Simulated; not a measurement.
**C₂H₃ (doublet): correlated methods under varied settings at distance C1–H3 = 1.238 Å**

Aim: run C₂H₃ (doublet) at one geometry under a spread of methods and options, and see what each costs and gives.

The runs use an electronic-structure code, Gaussian basis; the settings change from run to run.

23 further runs of the same task are left out: 1 for a mislabelled method, 18 that didn't finish, 4 set aside as unsound or not needed.

### 1 The geometry

The geometry derives from a PBE0/def2-TZVP stationary point (not a proven minimum). One bond is set to the value named and the two fragments are kept rigid.

5 atoms, charge 0, spin multiplicity 2.

Atoms are counted from 1 here; the program's logs count them from 0.

Bond lengths: C1–C2 1.428 Å, C1–H3 1.238 Å, C1–H4 1.099 Å, C1–H5 1.099 Å. Angles: C2–C1–H3 91.4°, C2–C1–H4 118.1°, C2–C1–H5 118.1°, H3–C1–H4 106.6°, H3–C1–H5 106.6°, H4–C1–H5 112.4°.

### 2 CASCI(5,4)/STO-3G

The input, in.yaml:

```yaml
crystal:
  periodic: [false, false, false]
  atoms:
    - {symbol: C, position_ang: [-0.016120, 0.000000, 0.594573]}
    - {symbol: C, position_ang: [-0.029790, 0.000000, -0.833098]}
    - {symbol: H, position_ang: [1.221746, -0.000004, 0.612798]}
    - {symbol: H, position_ang: [-0.337341, 0.912927, 1.114739]}
    - {symbol: H, position_ang: [-0.337347, -0.912924, 1.114739]}
basis:
  gaussian: {orbitals: STO-3G}
magnetization: {spin_polarized: false, initial_magnetization: 1}
correlation: {active_space: {window: {electrons: 5, orbitals: 4}, fixed_orbitals: true}}
```

On the command line:

```sh
$ dft run in.yaml --threads 1 --pin off --events-out ev --progress --plain --max-ram 2393MiB
```

What it wrote:

```text
Functional definition: HF
  name "HF"
  cite "Fock, Z. Phys. 61, 126 (1930) doi:10.1007/BF01340294"
  parent pbe
  exchange = exact_x
  correlation = 0
177 factors; integrals over basis functions are off by at most 3.4e-5 eV
mean field evaluation 1: about -2076.9371 eV, gradient 1.0e1 eV
mean field evaluation 2: about -2076.9952 eV, gradient 1.0e1 eV
mean field evaluation 4: about -2077.5890 eV, gradient 8.7e-1 eV
mean field evaluation 8: about -2077.5932 eV, gradient 2.7e-5 eV
mean field evaluation 16: about -2076.9679 eV, gradient 7.1e-6 eV
mean field evaluation 32: about -2076.9682 eV, gradient 8.4e-4 eV
mean field -2077.59319897 eV, -76.3501418190 hartree, gradient 2.2e-6 eV, S^2 0.750000; 6 other end points of the search recorded, 0 dependent functions left out
reference -2077.59319897 eV, -76.3501418190 hartree; 8, 7 occupied and 5, 6 virtual orbitals, 177 factors
state -2077.81825597 eV, -76.3584125110 hartree
Total energy: -2077.81825597 eV, -76.3584125110 hartree
```

Wall time 0.06 s (1 thread of AMD EPYC 9R45, shared host).

From the report: 12 determinants; active occupations 2.00, 1.97, 1.00, 0.03.

### 3 CISDT/STO-3G

in.yaml: that of step 2 with these lines changed.

```diff
@@ -11,2 +11,4 @@
 magnetization: {spin_polarized: false, initial_magnetization: 1}
-correlation: {active_space: {window: {electrons: 5, orbitals: 4}, fixed_orbitals: true}}
+hamiltonian: {pseudopotentials: {relativity: none}}
+correlation: {active_space: {ras: {orbitals: [5, 1, 5], electrons: 11, max_holes: 3, max_particles: 3}, fixed_orbitals: true}}
+output: {forces: true}
```

The command is unchanged.

What it wrote (excerpt; [...] marks lines left out):

```text
Functional definition: HF
  name "HF"
  cite "Fock, Z. Phys. 61, 126 (1930) doi:10.1007/BF01340294"
  parent pbe
[...]
177 factors; integrals over basis functions are off by at most 3.4e-5 eV
[...]
mean field -2077.59319897 eV, -76.3501418190 hartree, gradient 2.2e-6 eV, S^2 0.750000; 6 other end points of the search recorded, 0 dependent functions left out
reference -2077.59319897 eV, -76.3501418190 hartree; 8, 7 occupied and 5, 6 virtual orbitals, 177 factors
state -2080.54010751 eV, -76.4584387102 hartree
[...]
Total energy: -2080.54010751 eV, -76.4584387102 hartree
Atom 0 at    -0.016120     0.000000     0.594573 Å, force     3.736850    -0.000012     3.269895 eV/Å
Atom 1 at    -0.029790     0.000000    -0.833098 Å, force    -0.303700     0.000000    -4.338488 eV/Å
Atom 2 at     1.221746    -0.000004     0.612798 Å, force    -2.971728     0.000010     0.271532 eV/Å
Atom 3 at    -0.337341     0.912927     1.114739 Å, force    -0.230710     0.376779     0.398531 eV/Å
Atom 4 at    -0.337347    -0.912924     1.114739 Å, force    -0.230712    -0.376777     0.398531 eV/Å
Dipole moment:     0.051238    -0.000000     0.345831 e Å
```

It took 0.36 s on 1 thread of AMD EPYC 9R45, shared host.

From the report: 7,105 determinants.

### 4 CCSD(T)/cc-pVDZ

in.yaml: that of step 3 with these lines changed.

```diff
@@ -9,6 +9,7 @@
 basis:
-  gaussian: {orbitals: STO-3G}
+  gaussian: {orbitals: cc-pVDZ}
 magnetization: {spin_polarized: false, initial_magnetization: 1}
-hamiltonian: {pseudopotentials: {relativity: none}}
-correlation: {active_space: {ras: {orbitals: [5, 1, 5], electrons: 11, max_holes: 3, max_particles: 3}, fixed_orbitals: true}}
+hamiltonian: {xc: {name: PBE}}
+correlation: {method: ccsd_t, electrons: valence}
+scf: {lower_state_search: light}
 output: {forces: true}
```

Launched as before.

What it wrote (excerpt; [...] marks lines left out):

```text
Functional definition: PBE
  name "PBE"
  cite "Perdew, Burke & Ernzerhof, Phys. Rev. Lett. 77, 3865 (1996) doi:10.1103/PhysRevLett.77.3865"
  parent pbe
[...]
392 factors; integrals over basis functions are off by at most 1.4e-3 eV
[...]
mean field -2114.50422050 eV, -77.7065968411 hartree, gradient 2.7e-6 eV, S^2 0.750000; 6 other end points of the search recorded, 0 dependent functions left out
[...]
2 core orbitals not correlated: weight in the atoms' cores, before any rotation towards them, 1.000 or more for the frozen orbitals, at most 0.000 for the correlated occupied ones
reference -2103.51904271 eV, -77.3028990031 hartree; 6, 5 occupied and 35, 36 virtual orbitals, 392 factors
second order -6.57629930 eV of doubles, -0.37179087 eV of singles
cycle   1  -7.36041252 eV  change   -4.2e-1 eV  update   6.6e-2
[...]
cycle  18  -7.66981261 eV  change   -1.9e-8 eV  update   1.6e-7
perturbative correction -0.23760619 eV, -0.0087318664 hartree
[...]
Total energy: -2111.42646151 eV, -77.5934912842 hartree
Atom 0 at    -0.016120     0.000000     0.594573 Å, force     2.300036    -0.000008     0.916624 eV/Å
Atom 1 at    -0.029790     0.000000    -0.833098 Å, force     0.137429    -0.000001    -1.263633 eV/Å
Atom 2 at     1.221746    -0.000004     0.612798 Å, force    -2.295954     0.000008    -0.139481 eV/Å
Atom 3 at    -0.337341     0.912927     1.114739 Å, force    -0.070754     0.352403     0.243245 eV/Å
Atom 4 at    -0.337347    -0.912924     1.114739 Å, force    -0.070757    -0.352402     0.243245 eV/Å
Dipole moment:     0.047560    -0.000000     0.511191 e Å
```

Run time: 3.2 s. Hardware: 1 thread of AMD EPYC 9R45, shared host.

From the report: correlation -7.9074 eV; T1 0.022; largest double amplitude 0.07. The orbitals are Kohn-Sham ones, so correlation energy and T1 don't compare with those on Hartree-Fock orbitals.

### 5 BCCD(T) on UHF/6-31G

in.yaml: that of step 4 with these lines changed.

```diff
@@ -9,7 +9,5 @@
 basis:
-  gaussian: {orbitals: cc-pVDZ}
-magnetization: {spin_polarized: false, initial_magnetization: 1}
-hamiltonian: {xc: {name: PBE}}
-correlation: {method: ccsd_t, electrons: valence}
+  gaussian: {orbitals: 6-31G}
+magnetization: {spin_polarized: true, initial_magnetization: 1}
+correlation: {method: bccd_t, electrons: outside_noble_gas}
 scf: {lower_state_search: light}
-output: {forces: true}
```

Same command.

What it wrote (excerpt; [...] marks lines left out):

```text
Functional definition: HF
  name "HF"
  cite "Fock, Z. Phys. 61, 126 (1930) doi:10.1007/BF01340294"
  parent pbe
[...]
350 factors; integrals over basis functions are off by at most 2.1e-4 eV
[...]
mean field -2102.95098454 eV, -77.2820232504 hartree, gradient 4.1e-6 eV, S^2 0.821486; 13 other end points of the search recorded, 0 dependent functions left out
determinant -2102.95098454 eV, -77.2820232504 hartree, with singles and doubles -2107.54703431 eV, -77.4509249642 hartree
determinant -2102.38628339 eV, -77.2612708661 hartree, with singles and doubles -2106.99830577 eV, -77.4307595624 hartree
determinant -2100.18858029 eV, -77.1805067667 hartree, with singles and doubles -2105.96400818 eV, -77.3927498269 hartree
determinant -2100.15513658 eV, -77.1792777329 hartree, with singles and doubles -2105.87611147 eV, -77.3895196823 hartree
determinant -2099.90885930 eV, -77.1702272100 hartree, with singles and doubles -2105.61421224 eV, -77.3798950634 hartree
determinant -2102.95098454 eV, -77.2820232504 hartree, with singles and doubles -2107.55788131 eV, -77.4513235841 hartree
determinant -2102.38628339 eV, -77.2612708661 hartree, with singles and doubles -2106.99856882 eV, -77.4307692291 hartree
2 core orbitals not correlated: weight in the atoms' cores, before any rotation towards them, 1.000 or more for the frozen orbitals, at most 0.000 for the correlated occupied ones
reference -2102.95098454 eV, -77.2820232504 hartree; 6, 5 occupied and 16, 17 virtual orbitals, 350 factors
second order -3.75132718 eV of doubles, -0.00000000 eV of singles
cycle   1  -4.60933558 eV  change   -2.4e-3 eV  update   7.5e-3
[...]
cycle  12  -4.60050276 eV  change   -7.8e-7 eV  update   1.0e-5
perturbative correction -0.11877793 eV, -0.0043650083 hartree
Total energy: -2107.67026522 eV, -77.4554536167 hartree
```

Wall time 1 s (1 thread of AMD EPYC 9R45, shared host).

From the report: ⟨S²⟩ of the determinant 0.821 (pure doublet: 0.75); correlation -4.7193 eV; largest double amplitude 0.08.

### 6 CCSDT on ROHF/STO-3G

in.yaml: that of step 5 with these lines changed.

```diff
@@ -9,5 +9,6 @@
 basis:
-  gaussian: {orbitals: 6-31G}
-magnetization: {spin_polarized: true, initial_magnetization: 1}
-correlation: {method: bccd_t, electrons: outside_noble_gas}
-scf: {lower_state_search: light}
+  gaussian: {orbitals: STO-3G}
+magnetization: {spin_polarized: false, initial_magnetization: 1}
+correlation: {method: ccsdt, electrons: valence}
+scf: {lower_state_search: off}
+output: {forces: true}
```

Launched as before.

What it wrote (excerpt; [...] marks lines left out):

```text
Functional definition: HF
  name "HF"
  cite "Fock, Z. Phys. 61, 126 (1930) doi:10.1007/BF01340294"
  parent pbe
[...]
207 factors; integrals over basis functions are off by at most 3.3e-8 eV
[...]
mean field -2077.59323904 eV, -76.3501432913 hartree, gradient 2.2e-6 eV, S^2 0.750000; 0 other end points of the search recorded, 0 dependent functions left out
2 core orbitals not correlated: weight in the atoms' cores, before any rotation towards them, 1.000 or more for the frozen orbitals, at most 0.000 for the correlated occupied ones
reference -2077.59323904 eV, -76.3501432913 hartree; 6, 5 occupied and 5, 6 virtual orbitals, 207 factors
second order -2.12126868 eV of doubles, -0.02003483 eV of singles
cycle   1  -2.69706141 eV  change   -5.6e-1 eV  update   6.5e-2
[...]
cycle  22  -3.10077436 eV  change    2.0e-7 eV  update   1.9e-7
[...]
Total energy: -2080.69401339 eV, -76.4640946472 hartree
Atom 0 at    -0.016120     0.000000     0.594573 Å, force     3.668129    -0.000012     3.246221 eV/Å
Atom 1 at    -0.029790     0.000000    -0.833098 Å, force    -0.310407     0.000000    -4.464867 eV/Å
Atom 2 at     1.221746    -0.000004     0.612798 Å, force    -2.822576     0.000010     0.284639 eV/Å
Atom 3 at    -0.337341     0.912927     1.114739 Å, force    -0.267571     0.486984     0.467004 eV/Å
Atom 4 at    -0.337347    -0.912924     1.114739 Å, force    -0.267575    -0.486982     0.467004 eV/Å
Dipole moment:     0.050509    -0.000000     0.338460 e Å
Checks for a lower state left out: starts, cluster_reference, orbital_swaps, neighbouring_geometries, increment
```

Run time: 0.78 s. Hardware: 1 thread of AMD EPYC 9R45, shared host.

From the report: correlation -3.1008 eV; T1 0.010; largest double amplitude 0.11.

### 7 CASSCF(5,6)/6-31G

in.yaml: that of step 6 with these lines changed.

```diff
@@ -9,6 +9,4 @@
 basis:
-  gaussian: {orbitals: STO-3G}
+  gaussian: {orbitals: 6-31G}
 magnetization: {spin_polarized: false, initial_magnetization: 1}
-correlation: {method: ccsdt, electrons: valence}
-scf: {lower_state_search: off}
-output: {forces: true}
+correlation: {active_space: {window: {electrons: 5, orbitals: 6}}}
```

Launched as before.

What it wrote (excerpt; [...] marks lines left out):

```text
Functional definition: HF
  name "HF"
  cite "Fock, Z. Phys. 61, 126 (1930) doi:10.1007/BF01340294"
  parent pbe
[...]
350 factors; integrals over basis functions are off by at most 2.1e-4 eV
[...]
mean field -2102.88963951 eV, -77.2797688621 hartree, gradient 1.7e-6 eV, S^2 0.750000; 6 other end points of the search recorded, 0 dependent functions left out
reference -2102.88963951 eV, -77.2797688621 hartree; 8, 7 occupied and 16, 17 virtual orbitals, 350 factors
state -2104.07220856 eV, -77.3232274732 hartree
[...]
Total energy: -2104.07220856 eV, -77.3232274732 hartree
```

It took 0.87 s on 1 thread of AMD EPYC 9R45, shared host.

From the report: 300 determinants; active occupations 1.98, 1.97, 1.00, 0.03, 0.02, 0.01.

### 8 CASSCF(9,7)/STO-3G

in.yaml: that of step 7 with these lines changed.

```diff
@@ -9,4 +9,5 @@
 basis:
-  gaussian: {orbitals: 6-31G}
+  gaussian: {orbitals: STO-3G}
 magnetization: {spin_polarized: false, initial_magnetization: 1}
-correlation: {active_space: {window: {electrons: 5, orbitals: 6}}}
+correlation: {active_space: {window: {electrons: 9, orbitals: 7}}}
+scf: {lower_state_search: light}
```

Launched as before.

What it wrote:

```text
Functional definition: HF
  name "HF"
  cite "Fock, Z. Phys. 61, 126 (1930) doi:10.1007/BF01340294"
  parent pbe
  exchange = exact_x
  correlation = 0
177 factors; integrals over basis functions are off by at most 3.4e-5 eV
mean field evaluation 1: about -2076.9371 eV, gradient 1.0e1 eV
mean field evaluation 2: about -2076.9952 eV, gradient 1.0e1 eV
mean field evaluation 4: about -2077.5890 eV, gradient 8.7e-1 eV
mean field evaluation 8: about -2077.5932 eV, gradient 2.7e-5 eV
mean field evaluation 16: about -2076.9679 eV, gradient 7.1e-6 eV
mean field evaluation 32: about -2076.9682 eV, gradient 8.4e-4 eV
mean field -2077.59319897 eV, -76.3501418190 hartree, gradient 2.2e-6 eV, S^2 0.750000; 6 other end points of the search recorded, 0 dependent functions left out
reference -2077.59319897 eV, -76.3501418190 hartree; 8, 7 occupied and 5, 6 virtual orbitals, 177 factors
state -2078.73213694 eV, -76.3919970172 hartree
Total energy: -2078.73213694 eV, -76.3919970172 hartree
```

Run time: 1.2 s. Hardware: 1 thread of AMD EPYC 9R45, shared host.

From the report: 735 determinants; active occupations 2.00, 2.00, 1.97, 1.95, 1.00, 0.06, 0.03.

### 9 BCCD(T)/cc-pVDZ

in.yaml: that of step 8 with these lines changed.

```diff
@@ -9,5 +9,6 @@
 basis:
-  gaussian: {orbitals: STO-3G}
+  gaussian: {orbitals: cc-pVDZ}
 magnetization: {spin_polarized: false, initial_magnetization: 1}
-correlation: {active_space: {window: {electrons: 9, orbitals: 7}}}
-scf: {lower_state_search: light}
+hamiltonian: {xc: {name: r2SCAN}}
+correlation: {method: bccd_t, electrons: outside_noble_gas}
+accuracy: high
```

The command is unchanged.

What it wrote (excerpt; [...] marks lines left out):

```text
Functional definition: r2SCAN
  name "r2SCAN"
  cite "Furness, Kaplan, Ning, Perdew & Sun, J. Phys. Chem. Lett. 11, 8208 (2020) doi:10.1021/acs.jpclett.0c02405"
  cite "Furness, Kaplan, Ning, Perdew & Sun, J. Phys. Chem. Lett. 11, 9248 (2020) doi:10.1021/acs.jpclett.0c03077"
  parent r2scan
[...]
992 factors; integrals over basis functions are off by at most 3.1e-9 eV
[...]
mean field -2116.19027706 eV, -77.7685582768 hartree, gradient 8.6e-9 eV, S^2 0.750000; 6 other end points of the search recorded, 0 dependent functions left out
[...]
2 core orbitals not correlated: weight in the atoms' cores, before any rotation towards them, 1.000 or more for the frozen orbitals, at most 0.000 for the correlated occupied ones
reference -2103.64514594 eV, -77.3075332114 hartree; 6, 5 occupied and 35, 36 virtual orbitals, 992 factors
second order -6.51439256 eV of doubles, -0.29149984 eV of singles
cycle   1  -7.28511515 eV  change   -4.8e-1 eV  update   6.6e-2
[...]
cycle  31  -7.57807255 eV  change   3.8e-11 eV  update  9.8e-10
perturbative correction -0.21935087 eV, -0.0080609958 hartree
Total energy: -2111.44256936 eV, -77.5940832369 hartree
```

Wall time 7 s (1 thread of AMD EPYC 9R45, shared host).

From the report: correlation -7.7974 eV; largest double amplitude 0.08.

### 10 CISD/cc-pVDZ

in.yaml: that of step 9 with these lines changed.

```diff
@@ -11,4 +11,3 @@
 magnetization: {spin_polarized: false, initial_magnetization: 1}
-hamiltonian: {xc: {name: r2SCAN}}
-correlation: {method: bccd_t, electrons: outside_noble_gas}
-accuracy: high
+correlation: {active_space: {ras: {orbitals: [5, 1, 35], electrons: 11, max_holes: 2, max_particles: 2}, fixed_orbitals: true}}
+scf: {lower_state_search: off}
```

The command is unchanged.

What it wrote:

```text
Functional definition: HF
  name "HF"
  cite "Fock, Z. Phys. 61, 126 (1930) doi:10.1007/BF01340294"
  parent pbe
  exchange = exact_x
  correlation = 0
these checks for a lower state are left out or cut short: stability, starts, cluster_reference, orbital_swaps, neighbouring_geometries, increment
392 factors; integrals over basis functions are off by at most 1.4e-3 eV
mean field evaluation 1: about -2102.6519 eV, gradient 1.7e1 eV
mean field evaluation 2: about -2102.6533 eV, gradient 1.7e1 eV
mean field evaluation 4: about -2103.9470 eV, gradient 2.0e0 eV
mean field evaluation 8: about -2103.9690 eV, gradient 1.0e-4 eV
mean field -2103.96901004 eV, -77.3194349976 hartree, gradient 1.9e-6 eV, S^2 0.750000; 0 other end points of the search recorded, 0 dependent functions left out
reference -2103.96901004 eV, -77.3194349976 hartree; 8, 7 occupied and 35, 36 virtual orbitals, 392 factors
state -2110.70819812 eV, -77.5670955917 hartree
Total energy: -2110.70819812 eV, -77.5670955917 hartree
Checks for a lower state left out: stability, starts, cluster_reference, orbital_swaps, neighbouring_geometries, increment
```

It took 1.6 s on 1 thread of AMD EPYC 9R45, shared host.

From the report: 40,952 determinants.

### 11 The runs in one table

Where basis and cores are those of an earlier UCCSDT(Q)/cc-pVDZ run (-2111.5023 eV), and the state is the same kind, the miss against it is given.

| level | correlated | functions | energy (eV) | from UCCSDT(Q) (meV) | time |
| --- | --- | --- | --- | --- | --- |
| CASCI(5,4)/STO-3G |  | 13 | -2077.8183 |  | 0.06 s |
| CISDT/STO-3G | outside noble gas | 13 | -2080.5401 |  | 0.36 s |
| CCSD(T)/cc-pVDZ (on PBE orbitals) | valence | 43 | -2111.4265 | 75.8 | 3.2 s |
| BCCD(T) on UHF/6-31G | outside noble gas | 24 | -2107.6703 |  | 1 s |
| CCSDT on ROHF/STO-3G | valence | 13 | -2080.6940 |  | 0.78 s |
| CASSCF(5,6)/6-31G |  | 24 | -2104.0722 |  | 0.87 s |
| CASSCF(9,7)/STO-3G |  | 13 | -2078.7321 |  | 1.2 s |
| BCCD(T)/cc-pVDZ (on r2SCAN orbitals) | outside noble gas | 43 | -2111.4426 | 59.7 | 7 s |
| CISD/cc-pVDZ | outside noble gas | 43 | -2110.7082 | 794.1 | 1.6 s |

### 12 Summary of results

| quantity | value |
| --- | --- |
| runs | 9 |
| quickest | CASCI(5,4)/STO-3G, 0.06 s |
| slowest | BCCD(T)/cc-pVDZ (on r2SCAN orbitals), 7 s |

In words: Total energies in different bases, with other cores or another treatment of relativity can't be set against each other. BCCD(T)/cc-pVDZ (on r2SCAN orbitals) took 117 times as long as CASCI(5,4)/STO-3G; the jobs differ in more than the method. Among the correlated runs with a miss given, it spans +60 to +794 meV. Cores frozen from Kohn-Sham orbitals shift the total energy.
